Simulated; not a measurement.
InSb:
```xyz
2
Lattice="0.0000 3.2596 3.2596 3.2596 0.0000 3.2596 3.2596 3.2596 0.0000" Properties=species:S:1:pos:R:3 pbc="T T T"
In     0.0000     0.0000     0.0000
Sb     4.8894     4.8894     4.8894
```

Relaxed with PBEsol. Special points in fractions of this cell's reciprocal vectors: Γ (0.000, 0.000, 0.000); X (0.500, 0.000, 0.500); U (0.625, 0.250, 0.625); K (0.375, 0.375, 0.750); L (0.500, 0.500, 0.500); W (0.500, 0.250, 0.750).

### Question
List the band energies nearest the Fermi level at these points for PBEsol (plane waves, PAW).

### Answer
In eV from the Fermi level; about four levels below and three above (degenerate sets whole), none deeper than 8.9 eV; points with the same levels are listed once.

```csv
k,below,above
Γ,-0.39 -0.02 -0.02 -0.02,2.93 2.93 2.93
X,-8.74 -5.87 -2.23 -2.23,1.27 1.28 8.02 8.02
U,-8.78 -5.74 -3.08 -1.89,1.55 3.61 6.14
L,-5.57 -1.00 -1.00,0.43 3.77 3.77
W,-8.71 -5.76 -2.82 -2.69,3.40 3.91 4.13
```

Space group F-43m (zinc blende). Symmetry was held in the PBEsol relaxation. The measured gap is 0.26 eV (E0, Γ; static lattice; as given in arXiv:2302.06325), which this level misses. The Fermi level of a semimetal is unsure by some 0.05 eV on such meshes. Spin–orbit coupling is left out wherever it is not named.

Potentials: the earlier of the program's two PAW sets. The files were generated under PBE; for other functionals the program regenerates the frozen cores, and for LDA and PBEsol the local potential too.
